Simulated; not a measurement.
According to PBE (plane waves, PAW), Sn in the diamond structure (Fd-3m) relaxes to a = 6.656 Å. Sn has 4 nearest neighbours from 2.88 Å (tetrahedral).

Electronic character: metallic (no gap).

Measured, for comparison: gap (eV) 0.00 [temperature not stated; as given in arXiv:1807.05623] against 0.00 (no spin–orbit coupling); a (Å) 6.477 [static lattice; 0 K; as given in Daniel Mejia-Rodriguez, S. B. Trickey, Physical review. B. (2018), arXiv:1807.09216] against 6.656. The calculation is for a static lattice.

This is a known low-temperature phase of the composition, computed here at zero pressure and temperature. The PBE relaxation kept the symmetry of its start; its stability against distortions is not shown here. Spin–orbit coupling is left out wherever it is not named.

Potentials: the earlier of the program's two PAW sets.
